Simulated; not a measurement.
We consider rock-salt BaSe, described by r²SCAN+SOC (PAW).

Run with plane-wave cutoff 560 eV, 10×10×10 k mesh, Fermi–Dirac smearing 0.01 eV, PAW data made under PBE.

A third-order Birch–Murnaghan fit to the energies gives V0 = 36.703 Å³/atom, B0 = 38.7 GPa, B′ = 4.4.

```tsv
V (Å³/atom)	P (GPa)
34.501	[?]
35.235	1.728
35.969	0.818
36.703	0.001
37.437	[?]
38.171	-1.390
38.905	-1.980
```

Task: Estimate the withheld pressures from this fit; the answers are the runs' own values.

Result: 
- 34.501, P (GPa): 2.744
- 37.437, P (GPa): -0.732

The formula P = (3/2) B0 (x^(7/3) − x^(5/3)) [1 + (3/4)(B′ − 4)(x^(2/3) − 1)] with x = V0/V meets the computed pressures within 0.01 GPa when these rounded values are put in.

Measured, for comparison: equilibrium volume per atom 35.85 Å³/atom (room temperature, not corrected to a static lattice; as tabulated in Lucero et al. (2012), arXiv:1111.4515). Computed less measured: equilibrium volume per atom +2.4 %.

The computed numbers hold no vibrational or temperature effects.
